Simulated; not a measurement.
Results of PBE-D3(BJ) (plane waves, PAW) for CaB6-type CaB6.

Settings: plane-wave cutoff 520 eV, 8×8×8 k mesh, Fermi–Dirac smearing 0.01 eV, scalar-relativistic PAW data made under PBE.

Properties against volume:

Shape and atoms are relaxed at each volume.

```
V (Å³/atom)  P (GPa)  direct gap at Γ (eV)
-----------  -------  --------------------
9.564           6.77                 3.171
9.763           3.24                 3.164
9.962           0.00                 3.156
10.161         -2.97                 3.149
10.361         -5.67                 3.144
```

The band edges lie near X, on the line from Γ, not at Γ. The sampled k points leave 0.04 eV between them at the equilibrium volume, but this is no converged gap: PBE's valence and conduction bands overlap near X, which makes CaB6 a semimetal at this level, and a finite set of k points can miss the crossing.

Measured, for comparison: band gap 1 eV (temperature not stated, not corrected to a static lattice; as tabulated in Wu et al. (2004), arXiv:cond-mat/0401246).

The program is an electronic-structure code.
